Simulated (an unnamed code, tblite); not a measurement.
# The cluster Si3+: spin-state energies by level

Is the doublet the ground state of the cluster Si3+? Other spin states are computed and compared level by level.

Program: unnamed code, Gaussian basis. Level of theory: as each input shows. These are calculated values, not measurements.

Levels to be run: quartet, relaxed (GFN1-xTB, GFN2-xTB, PBE0-D4/def2-TZVP, PBE-D4/def2-TZVP, r2SCAN-D4/def2-TZVP, B97M-V/def2-TZVP, BLYP-D4/def2-TZVP, r2SCAN0-D4/def2-TZVP, ωB97M-V/def2-TZVP, HSE06-D4/def2-TZVP, HF/6-31G, B3LYP-D4/6-31G, CCSD(T)/def2-TZVPP, MP2/def2-TZVP, RPA/def2-TZVP); the doublet's energies come from earlier runs.

## Step 1: The relaxed structure

The doublet was relaxed beforehand with B3LYP-D4/def2-TZVP. At that level it is the lowest of the isomers that a small search found.

3 atoms, charge 1, spin multiplicity 2.

Atoms are counted from 1 here; the program's logs count them from 0.

Bond lengths: Si1–Si2 2.238 Å, Si1–Si3 2.510 Å, Si2–Si3 2.237 Å. Angles: Si2–Si1–Si3 55.9°, Si1–Si2–Si3 68.2°, Si1–Si3–Si2 55.9°.

The ion is computed in the gas phase, without counter-ions or solvent.

## Step 2: Relaxing the quartet

The input, in.yaml:

```yaml
crystal:
  periodic: [false, false, false]
  atoms:
    - {symbol: Si, position_ang: [1.231038, -0.415028, 0.518507]}
    - {symbol: Si, position_ang: [-0.442997, -0.658168, -0.946111]}
    - {symbol: Si, position_ang: [-0.788041, 1.073196, 0.427604]}
basis:
  gaussian: {orbitals: def2-TZVP}
total_charge: 1
magnetization: {spin_polarized: true, initial_magnetization: 3}
hamiltonian: {xc: {name: B3LYP}, dispersion: d4}
scf: {lower_state_search: "off"}
output: {orbitals: {seedname: orbitals}}
relax: {f_tol: 0.02, max_steps: 100}
```

Command:

```sh
$ dft run in.yaml --threads 4 --pin off --events-out ev --progress --plain --max-ram 3916MiB
```

Standard output (excerpt; [...] marks lines left out):

```text
Functional definition: B3LYP
  name "B3LYP"
  cite "Stephens, Devlin, Chabalowski & Frisch, J. Phys. Chem. 98, 11623 (1994) doi:10.1021/j100096a001"
  cite "Becke, Phys. Rev. A 38, 3098 (1988) doi:10.1103/PhysRevA.38.3098"
  cite "Lee, Yang & Parr, Phys. Rev. B 37, 785 (1988) doi:10.1103/PhysRevB.37.785"
  cite "Vosko, Wilk & Nusair, Can. J. Phys. 58, 1200 (1980) doi:10.1139/p80-159"
[...]
783 factors; their error is unknown
[...]
mean field -23622.96308056 eV, -868.1278809912 hartree, gradient 7.4e-6 eV, S^2 3.760227; 0 other end points of the search recorded, 0 dependent functions left out
[...]
reference -23622.96327971 eV, -868.1278883096 hartree; 22, 19 occupied and 89, 92 virtual orbitals, 783 factors
relax step   1: F+E_penalty+E_count = -23623.18136557 eV  Δ(F+E_penalty+E_count) = +0.000e0 eV  max|allowed force component| = 1.255e0 eV/Å  Δτ_max = 0.0000 Å  (17 SCF iters, accepted)
[...]
relax step   2: F+E_penalty+E_count = -23623.39229423 eV  Δ(F+E_penalty+E_count) = -2.109e-1 eV  max|allowed force component| = 2.636e-1 eV/Å  Δτ_max = 0.1021 Å  (22 SCF iters, accepted)
[...]
relax step   3: F+E_penalty+E_count = -23623.39699674 eV  Δ(F+E_penalty+E_count) = -4.703e-3 eV  max|allowed force component| = 1.665e-2 eV/Å  Δτ_max = 0.0176 Å  (22 SCF iters, accepted)
Total energy: -23623.39719652 eV, -868.1438344584 hartree
Atom 0 at     1.171245    -0.330356     0.554002 Å, force     0.015898    -0.003061     0.008858 eV/Å
Atom 1 at    -0.479474    -0.712748    -1.024378 Å, force    -0.007787    -0.011586    -0.016646 eV/Å
Atom 2 at    -0.691772     1.043104     0.470376 Å, force    -0.008111     0.014646     0.007788 eV/Å
Dipole moment:     0.000042     0.000062     0.000089 e Å
Checks for a lower state left out: stability, starts, cluster_reference, orbital_swaps, neighbouring_geometries, increment
```

Run time: 2.8 s. Hardware: 4 threads of Arm Neoverse V1, shared host.

Relaxation path:

| step | energy from step 1 (eV) | largest force component (eV/Å) |
| --- | --- | --- |
| 1 | 0.0000 | 1.2546 |
| 2 | -0.2109 | 0.2636 |
| 3 | -0.2156 | 0.0166 |

Distances of close pairs at the start and the end, largest changes first:

```csv
bond,before (Å),after (Å),change (Å)
Si1–Si3,2.510,2.316,-0.194
Si2–Si3,2.237,2.316,+0.079
Si1–Si2,2.238,2.316,+0.078
```

## Step 3: Quartet, GFN1-xTB

Tight binding, by tblite at 300 K electronic temperature and without a spin-polarisation term:

```python
tblite.interface.Calculator('GFN1-xTB', numbers, positions, charge=1, uhf=3).singlepoint()
```

Energy -131.2441 eV.

## Step 4: Quartet, GFN2-xTB

Tight binding, by tblite at 300 K electronic temperature and without a spin-polarisation term:

```python
tblite.interface.Calculator('GFN2-xTB', numbers, positions, charge=1, uhf=3).singlepoint()
```

Energy -125.3181 eV.

## Step 5: Quartet, PBE0-D4/def2-TZVP

start.molden holds the orbitals of an earlier run on this state, given as this run's starting guess.

The input, in.yaml:

```yaml
crystal:
  periodic: [false, false, false]
  atoms:
    - {symbol: Si, position_ang: [1.171245, -0.330356, 0.554002]}
    - {symbol: Si, position_ang: [-0.479474, -0.712748, -1.024378]}
    - {symbol: Si, position_ang: [-0.691772, 1.043104, 0.470376]}
basis:
  gaussian: {orbitals: def2-TZVP, initial_orbitals: start.molden}
total_charge: 1
magnetization: {spin_polarized: true, initial_magnetization: 3}
hamiltonian: {xc: pbe0, dispersion: d4}
output: {orbitals: {seedname: orbitals}}
```

The command is unchanged.

Standard output:

```text
Functional definition: PBE0
  name "PBE0"
  cite "Adamo & Barone, J. Chem. Phys. 110, 6158 (1999) doi:10.1063/1.478522"
  cite "Perdew, Burke & Ernzerhof, Phys. Rev. Lett. 77, 3865 (1996) doi:10.1103/PhysRevLett.77.3865"
  parent pbe
  parameter a = 0.25
  parameter kappa = 0.804
  parameter beta = 0.06672455060314922
  exchange = (1 - a)*pbe_x(kappa = kappa, mu = beta*pi^2/3) + a*exact_x
  correlation = pbe_c(beta = beta)
804 factors; their error is unknown
mean field evaluation 1: about -23611.8664 eV, gradient 4.0e0 eV
mean field evaluation 2: about -23611.9112 eV, gradient 5.6e-2 eV
mean field evaluation 4: about -23612.0099 eV, gradient 1.7e-4 eV
mean field evaluation 8: about -23608.4132 eV, gradient 2.2e1 eV
mean field evaluation 16: about -23612.0099 eV, gradient 4.0e-2 eV
mean field -23612.00991100 eV, -867.7253594342 hartree, gradient 1.1e-5 eV, S^2 3.765709; 2 other end points of the search recorded, 0 dependent functions left out
reference -23612.00993744 eV, -867.7253604056 hartree; 22, 19 occupied and 89, 92 virtual orbitals, 804 factors
Total energy: -23612.11839024 eV, -867.7293459725 hartree
```

It took 1.9 s on 4 threads of Arm Neoverse V1, shared host.

From the report: HOMO -12.32 eV, LUMO -9.89 eV (over both spins); ⟨S²⟩ 3.766 (pure: 3.75).

## Step 6: Quartet, PBE-D4/def2-TZVP

in.yaml: that of step 5 with these lines changed.

```diff
@@ -10,3 +10,4 @@
 magnetization: {spin_polarized: true, initial_magnetization: 3}
-hamiltonian: {xc: pbe0, dispersion: d4}
+hamiltonian: {xc: pbe, dispersion: d4}
+scf: {omitted_lower_state_checks: [starts]}
 output: {orbitals: {seedname: orbitals}}
```

Same command.

Standard output:

```text
Functional definition: PBE
  name "PBE"
  cite "Perdew, Burke & Ernzerhof, Phys. Rev. Lett. 77, 3865 (1996) doi:10.1103/PhysRevLett.77.3865"
  parent pbe
  parameter kappa = 0.804
  parameter beta = 0.06672455060314922
  exchange = pbe_x(kappa = kappa, mu = beta*pi^2/3)
  correlation = pbe_c(beta = beta)
these checks for a lower state are left out or cut short: starts
756 factors; their error is unknown
mean field evaluation 1: about -23610.1507 eV, gradient 7.1e0 eV
mean field evaluation 2: about -23610.2154 eV, gradient 1.0e-1 eV
mean field evaluation 4: about -23610.1977 eV, gradient 2.3e-4 eV
mean field evaluation 8: about -23610.1977 eV, gradient 1.9e-5 eV
mean field -23610.19770829 eV, -867.6587622130 hartree, gradient 1.9e-5 eV, S^2 3.758859; 0 other end points of the search recorded, 0 dependent functions left out
reference -23610.19774341 eV, -867.6587635036 hartree; 22, 19 occupied and 89, 92 virtual orbitals, 756 factors
Total energy: -23610.32715446 eV, -867.6635192718 hartree
Checks for a lower state left out: starts
```

Run time: 0.9 s. Hardware: 4 threads of Arm Neoverse V1, shared host.

From the report: HOMO -11.35 eV, LUMO -10.76 eV (over both spins); ⟨S²⟩ 3.759 (pure: 3.75).

## Step 7: Quartet, r2SCAN-D4/def2-TZVP

in.yaml: that of step 6 with these lines changed.

```diff
@@ -10,3 +10,3 @@
 magnetization: {spin_polarized: true, initial_magnetization: 3}
-hamiltonian: {xc: pbe, dispersion: d4}
+hamiltonian: {xc: r2scan, dispersion: d4}
 scf: {omitted_lower_state_checks: [starts]}
```

Launched as before.

Standard output:

```text
Functional definition: r2SCAN
  name "r2SCAN"
  cite "Furness, Kaplan, Ning, Perdew & Sun, J. Phys. Chem. Lett. 11, 8208 (2020) doi:10.1021/acs.jpclett.0c02405"
  cite "Furness, Kaplan, Ning, Perdew & Sun, J. Phys. Chem. Lett. 11, 9248 (2020) doi:10.1021/acs.jpclett.0c03077"
  parent r2scan
  parameter k0 = 0.174
  parameter k1 = 0.065
  parameter a1 = 4.9479
  exchange = r2scan_x(k0 = k0, k1 = k1, a1 = a1)
  correlation = r2scan_c
these checks for a lower state are left out or cut short: starts
756 factors; their error is unknown
mean field evaluation 1: about -23619.6778 eV, gradient 5.1e0 eV
mean field evaluation 2: about -23619.7165 eV, gradient 7.3e-2 eV
mean field evaluation 4: about -23619.7031 eV, gradient 4.4e-4 eV
mean field evaluation 8: about -23619.7031 eV, gradient 2.3e-5 eV
mean field -23619.70306580 eV, -868.0080776584 hartree, gradient 2.3e-5 eV, S^2 3.768722; 0 other end points of the search recorded, 0 dependent functions left out
reference -23619.70307964 eV, -868.0080781671 hartree; 22, 19 occupied and 89, 92 virtual orbitals, 756 factors
Total energy: -23619.72612521 eV, -868.0089250762 hartree
Checks for a lower state left out: starts
```

Wall time 2.7 s (4 threads of Arm Neoverse V1, shared host).

HOMO -11.63 eV, LUMO -10.46 eV (over both spins); ⟨S²⟩ 3.769 (pure: 3.75).

## Step 8: Quartet, B97M-V/def2-TZVP

in.yaml: that of step 7 with these lines changed.

```diff
@@ -10,3 +10,3 @@
 magnetization: {spin_polarized: true, initial_magnetization: 3}
-hamiltonian: {xc: r2scan, dispersion: d4}
+hamiltonian: {xc: {name: B97M-V}}
 scf: {omitted_lower_state_checks: [starts]}
```

The command is unchanged.

Standard output (excerpt; [...] marks lines left out):

```text
Functional definition: B97M-V
  name "B97M-V"
  cite "Mardirossian & Head-Gordon, J. Chem. Phys. 142, 074111 (2015) doi:10.1063/1.4907719"
  cite "Becke, J. Chem. Phys. 107, 8554 (1997) doi:10.1063/1.475007"
  cite "Vydrov & Van Voorhis, J. Chem. Phys. 133, 244103 (2010) doi:10.1063/1.3521275"
  # Of w^i u^j: cxij and so on, Table III.
[...]
  gx(w, u) = cx00 + cx01*u + cx02*u^2 + (cx10 + cx11*u)*w
  gss(w, u) = css00 + css02*u^2 + css10*w + (css32*w^3 + css42*w^4)*u^2
  gos(w, u) = cos00 + cos01*u + cos03*u^3 + cos10*w + cos32*w^3*u^2
[...]
      + integral(e_c_pw_mod_opposite_spin*gos(b97_w_opposite, b97_u_opposite)) + vv10(b, c)
[...]
756 factors; their error is unknown
[...]
mean field -23615.86852870 eV, -867.8671610192 hartree, gradient 4.2e-6 eV, S^2 3.761403; 0 other end points of the search recorded, 0 dependent functions left out
reference -23615.86857863 eV, -867.8671628539 hartree; 22, 19 occupied and 89, 92 virtual orbitals, 756 factors
Total energy: -23615.86857863 eV, -867.8671628539 hartree
Checks for a lower state left out: starts
```

Wall time 3.6 s (4 threads of Arm Neoverse V1, shared host).

From the report: HOMO -11.43 eV, LUMO -10.53 eV (over both spins); ⟨S²⟩ 3.761 (pure: 3.75).

## Step 9: Quartet, BLYP-D4/def2-TZVP

in.yaml: that of step 8 with these lines changed.

```diff
@@ -10,3 +10,3 @@
 magnetization: {spin_polarized: true, initial_magnetization: 3}
-hamiltonian: {xc: {name: B97M-V}}
+hamiltonian: {xc: {name: BLYP}, dispersion: d4}
 scf: {omitted_lower_state_checks: [starts]}
```

The command is unchanged.

Standard output:

```text
Functional definition: BLYP
  name "BLYP"
  cite "Becke, Phys. Rev. A 38, 3098 (1988) doi:10.1103/PhysRevA.38.3098"
  cite "Lee, Yang & Parr, Phys. Rev. B 37, 785 (1988) doi:10.1103/PhysRevB.37.785"
  parameter beta = 0.0042
  parameter a = 0.04918
  parameter b = 0.132
  parameter c = 0.2533
  parameter d = 0.349
  exchange = b88_x(beta = beta)
  correlation = lyp_c(a = a, b = b, c = c, d = d)
these checks for a lower state are left out or cut short: starts
756 factors; their error is unknown
mean field evaluation 1: about -23622.1285 eV, gradient 9.0e0 eV
mean field evaluation 2: about -23622.2776 eV, gradient 1.8e-1 eV
mean field evaluation 4: about -23622.2601 eV, gradient 1.8e-2 eV
mean field evaluation 8: about -23622.2601 eV, gradient 1.7e-5 eV
mean field -23622.26011930 eV, -868.1020476413 hartree, gradient 1.7e-5 eV, S^2 3.756172; 0 other end points of the search recorded, 0 dependent functions left out
reference -23622.26038586 eV, -868.1020574371 hartree; 22, 19 occupied and 89, 92 virtual orbitals, 756 factors
Total energy: -23622.53551881 eV, -868.1121683866 hartree
Checks for a lower state left out: starts
```

Wall time 1.1 s (4 threads of Arm Neoverse V1, shared host).

HOMO -11.05 eV, LUMO -10.70 eV (over both spins); ⟨S²⟩ 3.756 (pure: 3.75).

## Step 10: Quartet, r2SCAN0-D4/def2-TZVP

in.yaml: that of step 9 with these lines changed.

```diff
@@ -10,3 +10,3 @@
 magnetization: {spin_polarized: true, initial_magnetization: 3}
-hamiltonian: {xc: {name: BLYP}, dispersion: d4}
+hamiltonian: {xc: {name: r2SCAN0}, dispersion: d4}
 scf: {omitted_lower_state_checks: [starts]}
```

Launched as before.

Standard output (excerpt; [...] marks lines left out):

```text
Functional definition: r2SCAN0
  name "r2SCAN0"
  cite "Bursch, Neugebauer, Ehlert & Grimme, J. Chem. Phys. 156, 134105 (2022) doi:10.1063/5.0086040"
  cite "Furness, Kaplan, Ning, Perdew & Sun, J. Phys. Chem. Lett. 11, 8208 (2020) doi:10.1021/acs.jpclett.0c02405"
  cite "Furness, Kaplan, Ning, Perdew & Sun, J. Phys. Chem. Lett. 11, 9248 (2020) doi:10.1021/acs.jpclett.0c03077"
  parent r2scan
[...]
804 factors; their error is unknown
[...]
mean field -23619.24719924 eV, -867.9913248712 hartree, gradient 1.2e-5 eV, S^2 3.774050; 0 other end points of the search recorded, 0 dependent functions left out
reference -23619.24721000 eV, -867.9913252669 hartree; 22, 19 occupied and 89, 92 virtual orbitals, 804 factors
Total energy: -23619.27775135 eV, -867.9924476407 hartree
Checks for a lower state left out: starts
```

It took 3.1 s on 4 threads of Arm Neoverse V1, shared host.

From the report: HOMO -12.51 eV, LUMO -9.67 eV (over both spins); ⟨S²⟩ 3.774 (pure: 3.75).

## Step 11: Quartet, ωB97M-V/def2-TZVP

in.yaml: that of step 10 with these lines changed.

```diff
@@ -10,3 +10,3 @@
 magnetization: {spin_polarized: true, initial_magnetization: 3}
-hamiltonian: {xc: {name: r2SCAN0}, dispersion: d4}
+hamiltonian: {xc: {name: wB97M-V}}
 scf: {omitted_lower_state_checks: [starts]}
```

Launched as before.

Standard output (excerpt; [...] marks lines left out):

```text
Functional definition: wB97M-V
  name "wB97M-V"
  cite "Mardirossian & Head-Gordon, J. Chem. Phys. 144, 214110 (2016) doi:10.1063/1.4952647"
  cite "Becke, J. Chem. Phys. 107, 8554 (1997) doi:10.1063/1.475007"
  cite "Vydrov & Van Voorhis, J. Chem. Phys. 133, 244103 (2010) doi:10.1063/1.3521275"
  # Of w^i u^j: cxij and so on, Table III.
[...]
  gx(w, u) = 1 - cx + cx01*u + cx10*w
  gss(w, u) = css00 + css04*u^4 + css10*w + css20*w^2 + css43*w^4*u^3
  gos(w, u) = cos00 + cos10*w + (cos20 + cos21*u)*w^2 + (cos60 + cos61*u)*w^6
[...]
      + integral(e_c_pw_mod_opposite_spin*gos(b97_w_opposite, b97_u_opposite)) + vv10(b, c)
[...]
756 factors; their error is unknown
156 factors; integrals over basis functions are off by at most 6.5e-5 eV
[...]
mean field -23620.23293189 eV, -868.0275498779 hartree, gradient 1.0e-5 eV, S^2 3.760989; 0 other end points of the search recorded, 0 dependent functions left out
reference -23620.23296789 eV, -868.0275512011 hartree; 22, 19 occupied and 89, 92 virtual orbitals, 756 factors
Total energy: -23620.23296789 eV, -868.0275512011 hartree
Checks for a lower state left out: starts
```

It took 11 s on 4 threads of Arm Neoverse V1, shared host.

HOMO -13.84 eV, LUMO -8.16 eV (over both spins); ⟨S²⟩ 3.761 (pure: 3.75).

## Step 12: Quartet, HSE06-D4/def2-TZVP

in.yaml: that of step 11 with these lines changed.

```diff
@@ -10,3 +10,3 @@
 magnetization: {spin_polarized: true, initial_magnetization: 3}
-hamiltonian: {xc: {name: wB97M-V}}
+hamiltonian: {xc: hse06, dispersion: d4}
 scf: {omitted_lower_state_checks: [starts]}
```

Same command.

Standard output (excerpt; [...] marks lines left out):

```text
Functional definition: HSE06
  name "HSE06"
  cite "Heyd, Scuseria & Ernzerhof, J. Chem. Phys. 118, 8207 (2003) doi:10.1063/1.1564060"
  cite "Krukau, Vydrov, Izmaylov & Scuseria, J. Chem. Phys. 125, 224106 (2006) doi:10.1063/1.2404663"
  cite "Heyd & Scuseria, J. Chem. Phys. 120, 7274 (2004) doi:10.1063/1.1668634"
  cite "Ernzerhof & Perdew, J. Chem. Phys. 109, 3313 (1998) doi:10.1063/1.476928"
  cite "Perdew, Burke & Ernzerhof, Phys. Rev. Lett. 77, 3865 (1996) doi:10.1103/PhysRevLett.77.3865"
  parent pbe
[...]
  # The whole range is PBE's own exchange, as in plane waves. The composition of these papers is wPBEh.
[...]
804 factors; their error is unknown
49 factors; integrals over basis functions are off by at most 1.5e-5 eV
[...]
mean field -23611.51092406 eV, -867.7070220023 hartree, gradient 1.5e-5 eV, S^2 3.765153; 0 other end points of the search recorded, 0 dependent functions left out
reference -23611.51095927 eV, -867.7070232961 hartree; 22, 19 occupied and 89, 92 virtual orbitals, 804 factors
Total energy: -23611.61545069 eV, -867.7108632851 hartree
Checks for a lower state left out: starts
```

Run time: 1.3 s. Hardware: 4 threads of Arm Neoverse V1, shared host.

HOMO -11.94 eV, LUMO -10.26 eV (over both spins); ⟨S²⟩ 3.765 (pure: 3.75).

## Step 13: Quartet, HF/6-31G

in.yaml: that of step 12 with these lines changed.

```diff
@@ -7,6 +7,6 @@
 basis:
-  gaussian: {orbitals: def2-TZVP, initial_orbitals: start.molden}
+  gaussian: {orbitals: 6-31G}
 total_charge: 1
 magnetization: {spin_polarized: true, initial_magnetization: 3}
-hamiltonian: {xc: hse06, dispersion: d4}
+hamiltonian: {xc: hf}
 scf: {omitted_lower_state_checks: [starts]}
```

The command is unchanged.

Standard output:

```text
Functional definition: HF
  name "HF"
  cite "Fock, Z. Phys. 61, 126 (1930) doi:10.1007/BF01340294"
  parent pbe
  exchange = exact_x
  correlation = 0
these checks for a lower state are left out or cut short: starts
420 factors; integrals over basis functions are off by at most 1.1e-4 eV
mean field evaluation 1: about -23572.5445 eV, gradient 5.0e0 eV
mean field evaluation 2: about -23572.5557 eV, gradient 5.0e0 eV
mean field evaluation 4: about -23573.0759 eV, gradient 5.9e-1 eV
mean field evaluation 8: about -23573.0894 eV, gradient 7.5e-3 eV
mean field -23573.08944343 eV, -866.2950586323 hartree, gradient 1.2e-5 eV, S^2 3.801049; 0 other end points of the search recorded, 0 dependent functions left out
reference -23573.08944343 eV, -866.2950586323 hartree; 22, 19 occupied and 17, 20 virtual orbitals, 420 factors
Total energy: -23573.08944343 eV, -866.2950586323 hartree
Checks for a lower state left out: starts
```

Run time: 0.15 s. Hardware: 4 threads of Arm Neoverse V1, shared host.

From the report: HOMO -13.51 eV, LUMO -6.14 eV (over both spins); ⟨S²⟩ 3.801 (pure: 3.75).

## Step 14: Quartet, B3LYP-D4/6-31G

in.yaml: that of step 13 with these lines changed.

```diff
@@ -10,3 +10,3 @@
 magnetization: {spin_polarized: true, initial_magnetization: 3}
-hamiltonian: {xc: hf}
+hamiltonian: {xc: {name: B3LYP}, dispersion: d4}
 scf: {omitted_lower_state_checks: [starts]}
```

The command is unchanged.

Standard output (excerpt; [...] marks lines left out):

```text
Functional definition: B3LYP
  name "B3LYP"
  cite "Stephens, Devlin, Chabalowski & Frisch, J. Phys. Chem. 98, 11623 (1994) doi:10.1021/j100096a001"
  cite "Becke, Phys. Rev. A 38, 3098 (1988) doi:10.1103/PhysRevA.38.3098"
  cite "Lee, Yang & Parr, Phys. Rev. B 37, 785 (1988) doi:10.1103/PhysRevB.37.785"
  cite "Vosko, Wilk & Nusair, Can. J. Phys. 58, 1200 (1980) doi:10.1139/p80-159"
[...]
420 factors; integrals over basis functions are off by at most 1.1e-4 eV
[...]
mean field -23619.66661735 eV, -868.0067382027 hartree, gradient 2.8e-5 eV, S^2 3.758444; 0 other end points of the search recorded, 0 dependent functions left out
reference -23619.66682337 eV, -868.0067457737 hartree; 22, 19 occupied and 17, 20 virtual orbitals, 420 factors
Total energy: -23619.88529439 eV, -868.0147744357 hartree
Checks for a lower state left out: starts
```

Wall time 0.45 s (4 threads of Arm Neoverse V1, shared host).

From the report: HOMO -12.24 eV, LUMO -10.23 eV (over both spins); ⟨S²⟩ 3.758 (pure: 3.75).

## Step 15: Quartet, CCSD(T)/def2-TZVPP

The input, in.yaml:

```yaml
crystal:
  periodic: [false, false, false]
  atoms:
    - {symbol: Si, position_ang: [1.171245, -0.330356, 0.554002]}
    - {symbol: Si, position_ang: [-0.479474, -0.712748, -1.024378]}
    - {symbol: Si, position_ang: [-0.691772, 1.043104, 0.470376]}
basis:
  gaussian: {orbitals: def2-TZVPP, initial_orbitals: start.molden}
total_charge: 1
magnetization: {spin_polarized: true, initial_magnetization: 3}
correlation: {method: ccsd_t}
scf: {omitted_lower_state_checks: [starts, cluster_reference]}
output: {orbitals: {seedname: orbitals}}
```

The command is unchanged.

Standard output (excerpt; [...] marks lines left out):

```text
Functional definition: HF
  name "HF"
  cite "Fock, Z. Phys. 61, 126 (1930) doi:10.1007/BF01340294"
  parent pbe
[...]
755 factors; integrals over basis functions are off by at most 7.4e-4 eV
[...]
mean field -23576.97636220 eV, -866.4379002625 hartree, gradient 3.5e-6 eV, S^2 3.803703; 0 other end points of the search recorded, 0 dependent functions left out
15 core orbitals not correlated: weight in the atoms' cores, before any rotation towards them, 1.000 or more for the frozen orbitals, at most 0.000 for the correlated occupied ones
reference -23576.97636220 eV, -866.4379002625 hartree; 7, 4 occupied and 104, 107 virtual orbitals, 755 factors
second order -6.96192886 eV of doubles, -0.00000000 eV of singles
cycle   1  -7.23036214 eV  change   -2.7e-1 eV  update   9.9e-2
[...]
cycle  11  -7.61228410 eV  change   -4.4e-6 eV  update   5.7e-6
perturbative correction -0.64948362 eV, -0.0238680826 hartree
Total energy: -23585.23812992 eV, -866.7415146259 hartree
Checks for a lower state left out: starts, cluster_reference
```

It took 3.2 s on 4 threads of Arm Neoverse V1, shared host; peak memory 0.71 GiB.

Hartree-Fock HOMO -13.80 eV, LUMO -6.15 eV (over both spins); ⟨S²⟩ 3.804 (pure: 3.75); T1 0.024.

(Part 1 of 2 ends here.)
